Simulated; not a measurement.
According to plane-wave PAW PBE, SnO2 in the rutile structure (P4_2/mnm) relaxes to a = 4.828 Å, c = 3.238 Å. Sn has 6 nearest neighbours from 2.09 Å (octahedral); O has 3 nearest neighbours from 2.09 Å (trigonal planar). Its formation energy from the elements is -1595 meV/atom, with no fitted shifts.

The Kohn–Sham gap is 0.68 eV (direct). The valence maximum lies at Γ and the conduction minimum at Γ.

Measured, for comparison: a (Å) 4.737 [room temperature; as given in Zenji Hiroi, Progress in Solid State Chemistry (2015), arXiv:1503.02262] against 4.828; c (Å) 3.186 [room temperature; as given in Zenji Hiroi, Progress in Solid State Chemistry (2015), arXiv:1503.02262] against 3.238. The calculation is for a static lattice.

The cell was relaxed with PBE under the symmetry of its start. The references are the lowest solids computed at this level, not always the standard phases (solids in place of the gases). Spin–orbit coupling is left out wherever it is not named.

Potentials: the earlier of the program's two PAW sets.
